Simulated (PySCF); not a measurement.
# Isomerisation enthalpies of C4H8O

**Measured values to compare with.**

CRC Handbook of Chemistry and Physics lists, for the gas at 298.15 K: enthalpy of formation of `CCC(C)=O` (2-butanone) -238.5 kJ/mol; enthalpy of formation of `CC(C)C=O` -215.7 kJ/mol.

The runs below try to reproduce these values; the comparison stands at the end.

Differences of these values give the isomerisation enthalpies. Geometries: PBE0-D3(BJ)/def2-TZVP; runs in PySCF, gas phase, with a dispersion term only where the level names one. Total electronic energies (Eh):

```
  SMILES  PBE0-D3(BJ)/def2-TZVP  B97-2/pcSseg-2  KT3/pcSseg-2  PBE0/pcSseg-2
CCC(C)=O             -232.28926      -232.47605    -236.11178     -232.28324
CC(C)C=O             -232.27758      -232.46417    -236.10038     -232.27123
```

Zero-point and thermal terms are left out, so the computed numbers are electronic energies.

## Comparison

Relative to `CCC(C)=O`, the lowest by measurement, in kJ/mol (measured: enthalpies at 298.15 K; computed: electronic energies):

```json
{"SMILES": "CCC(C)=O", "measured": "0.0", "PBE0-D3(BJ)/def2-TZVP": "0.0", "B97-2/pcSseg-2": "0.0", "KT3/pcSseg-2": "0.0", "PBE0/pcSseg-2": "0.0"}
{"SMILES": "CC(C)C=O", "measured": "22.8", "PBE0-D3(BJ)/def2-TZVP": "30.7", "B97-2/pcSseg-2": "31.2", "KT3/pcSseg-2": "30.0", "PBE0/pcSseg-2": "31.6"}
```

Measured values: -238.5 kJ/mol (298.15 K; CRC Handbook of Chemistry and Physics) for the first row; the others come from the same table. Unsigned miss: KT3/pcSseg-2 7.2, PBE0-D3(BJ)/def2-TZVP 7.9, B97-2/pcSseg-2 8.4, PBE0/pcSseg-2 8.8 kJ/mol. One conformer stands for `CCC(C)=O` and `CC(C)C=O`, not necessarily the lowest, while the measurement averages over conformers. Where a level misses, the cause wasn't examined.

The values belong to the conformer `[CH3:1][CH:2]([CH3:3])[CH:4]=[O:5]`: C1–C2–C4–O5 119°.

Wall-clock times with 13 atoms in the input: B97-2/pcSseg-2 NMR shielding (2 runs), 24 to 25 s each; PBE0/pcSseg-2 NMR shielding (2 runs), 27 s each; KT3/pcSseg-2 NMR shielding (2 runs), 36 to 38 s each; PBE0-D3(BJ)/def2-TZVP geometry optimisation (2 runs), 84 s to 2.2 min each. They ran on 1 to 2 threads of Arm Neoverse V2 or Intel Xeon Platinum 8259CL. The times give a sense of scale, and aren't a controlled comparison. The hosts were shared with other jobs.
